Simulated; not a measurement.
**Redistribution: C2H7N + C3H9N → C2H8N2 + C3H8**

Species: C2H7N `CCN`, singlet; C3H9N (isopropylamine) `CC(C)N`, singlet; C2H8N2 (ethylenediamine) `NCCN`, singlet; C3H8 (propane) `CCC`, singlet. The partners trade H for NH2; both sit on C, so the bond types are kept.

Shapes, held fixed at every level: PBE0-D4/def2-TZVP. Flexible molecules stand in one conformer, not always the lowest. Programs: an electronic-structure code. The zero-point and thermal change to 298 K, harmonic and unscaled (PBE0-D4/def2-TZVP), is +1.8 kJ/mol.

**The experiment to reproduce.** Tabulated heats of formation (Active Thermochemical Tables, CRC Handbook of Chemistry and Physics): C2H7N -47.5 (CRC); C3H9N -83.7 (CRC); C2H8N2 -18.0 (CRC); C3H8 -104.4 (ATcT) kJ/mol, which give ΔH(298 K) = +8.8 kJ/mol.

| level | kind | ΔH (kJ/mol) | computed − measured | core time (all species) |
| --- | --- | --- | --- | --- |
| HF/def2-SVP | Hartree–Fock | +10.1 | +1.3 | – |
| r2SCAN-D4/def2-TZVPP | meta-GGA | +13.9 | +5.1 | 43 s |
| PBE0-D4/def2-TZVPP | global hybrid | +12.1 | +3.3 | 23 s |
| wB97M-V/def2-TZVPP | range-separated hybrid | +13.3 | +4.5 | 93 s |
| wB97X-V/def2-TZVPP | range-separated hybrid | +12.7 | +3.9 | 67 s |
| MP2/def2-TZVPP | perturbation theory | +15.2 | +6.4 | – |
| CCSD(T)/def2-SVP | coupled cluster or CI | +14.0 | +5.2 | 33 s |
| CCSD(T)/CBS estimate | coupled cluster or CI | +14.4 | +5.6 | 18 min |

Nearest: HF/def2-SVP (+1.3); farthest: MP2/def2-TZVPP (+6.4). 8 of 8 levels lie within 10 kJ/mol. The CBS estimate extrapolates MP2 from def2-TZVPP and def2-QZVPP and adds CCSD(T) − MP2 in the triple-zeta set, cores frozen. Core time is wall time times threads, on shared x86 and Arm servers, and rough.

Time and hardware: 28 of the runs behind this (inputs of 10 to 13 atoms) took 1.2 s to 1.8 min of wall time each (median 5.1 s), on 2 to 4 threads of Arm Neoverse V1 or Arm Neoverse V2 (where recorded). For example: PBE0-D4/def2-TZVPP single point (4 runs), 1.2 to 2.3 s each; PBE0-D4/def2-TZVP vibrational analysis (4 runs), 47 s to 1.8 min each. Each time covers all that its run computed. Some hosts were shared, so the times are rough. The program was a development build.
